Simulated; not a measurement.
Screening note. In a compensated collinear magnet the operation that maps up-spin sites onto down-spin sites decides the bands: a translation or an inversion keeps both spins degenerate everywhere, while a rotation or mirror alone allows splitting without spin–orbit coupling (an altermagnet).

The yardstick is bcc Cr. Splitting is the largest difference between spin-up and spin-down bands on the standard k path, from 1.5 eV below to 1.5 eV above the band edges or Fermi level.

Where the numbers come from: sublattices related by: symmetry analysis of the relaxed cell; splitting, gap: r²SCAN, the compensated collinear order computed, no spin–orbit coupling; volume per atom: r²SCAN, relaxed cell.

Started from generated or typed cells, with no claim that the phase is known: Mn (I4/mmm, tI2). Runs started from generated or typed cells of the structure named: bcc Cr. Not checked to be the ambient phase: VPO4 (Cmcm, oS24). Magnetic states: Mn (I4/mmm, tI2) antiferromagnetic, the lowest of the collinear orders tried; VPO4 (Cmcm, oS24) antiferromagnetic, the lowest of the collinear orders tried; MnF2 antiferromagnetic, the lowest of the collinear orders tried; MnO2 antiferromagnetic, the lowest of the collinear orders tried; bcc Cr antiferromagnetic, the lowest of the collinear orders tried. Functionals of the SCAN family are commonly reported to give itinerant 3d magnets too large moments and volumes. No Hubbard U is applied to VPO4 (Cmcm, oS24), MnF2, MnO2; semilocal functionals delocalise d and f states too much, which shrinks gaps and can make false metals. No gap (0.00) means none at this level, which can close a small real gap. Spin–orbit coupling is left out unless named.

```tsv
crystal	sublattices related by	splitting on the path (meV)	gap (eV)	V (Å³/atom)	measured T_N (K)
Mn (I4/mmm, tI2)	translation	0	0.00	14.57	–
VPO4 (Cmcm, oS24)	rotation or mirror only	42	1.01	10.70	–
MnF2 (rutile)	rotation or mirror only	195	3.00	13.01	67.3
MnO2 (rutile)	rotation or mirror only	649	0.38	9.16	92
bcc Cr, reference	translation	0	0.00	12.96	–
```

Definitions used: ratio = splitting/25.85 meV, which is k_BT at 300 K. This is only a fixed energy scale: MnF2 and MnO2 order magnetically well below 300 K, so at that temperature they don't have the splitting of the ordered state.

Worked example, MnO2:


1. splitting over k_BT: 649/25.85 = 25.1


The same steps for every row:

```
crystal            splitting/k_BT at 300 K
-----------------  -----------------------
Mn (I4/mmm, tI2)                       0.0
VPO4 (Cmcm, oS24)                      1.6
MnF2 (rutile)                          7.5
MnO2 (rutile)                         25.1
bcc Cr, reference                      0.0
```

Ranking by splitting over k_BT, highest first: MnO2 (25.1 ± 2.5), MnF2 (7.5 ± 0.79), VPO4 (Cmcm, oS24) (1.6 ± 0.29), Mn (I4/mmm, tI2) (0.0 ± 0.24) ≈ bcc Cr (0.0 ± 0.24). The ± follows from allowances picked for this note (splitting 10 % and 5 meV, 0.15 on the figure itself), carried to first order and added in quadrature; ≈ joins neighbours closer than their two ± added in quadrature. 3 of the 4 others clearly beat the reference on this figure.

Altermagnet by symmetry in the collinear order computed: VPO4 (Cmcm, oS24), MnF2, MnO2. The others are spin-degenerate by symmetry. Real MnO2 orders as a helix, so its class and splitting here belong to a model order, not to the measured one. The same holds for bcc Cr: its real ground state is an incommensurate spin-density wave, while the run has the simple order with opposite moments on the cube's corner and centre.

The class belongs to the spin order computed, the lowest of at most a few collinear ones; another order changes it. Where several phases of a formula are at hand, those over 0.1 eV/atom above the lowest were not drawn (by r²SCAN where it compared them, else by the largest value; a layered or molecular lowest phase counts only with a dispersion term); other phases could lie lower still. Rows are a sample of compensated magnets, kept where two or more show a splitting; agreement with measurement did not enter. Limits of the draw: moments over 0.3 μB, a splitting over 5 meV where a rotation links the moments and under it elsewhere. As a rule kept out of such tables: 4f compounds, cells found unstable in the tests at hand, cells close to a higher symmetry, and runs set to a pressure or over 12 % in volume from the crystal's fullest run. A dash marks a value that is not given here.

A measured value of the kinds listed is shown where the reference table holds a checked lead value of that kind for the structure, not marked there as doubtful, approximate or recalled, whatever its agreement with ours; values from the Materials Project, the COD, web pages and sources after 2024 are not used, and direct gaps only where our runs find the gap direct. Measured values: MnF2 T_N (temperature not stated), as given in Mosleh et al. 2023, arXiv:2308.02026. MnO2 T_N (paramagnet to helical antiferromagnet; temperature not stated), as given in Mahajan et al. 2021, arXiv:2106.00520. Differences from them hold thermal and zero-point effects unless the basis says static lattice.
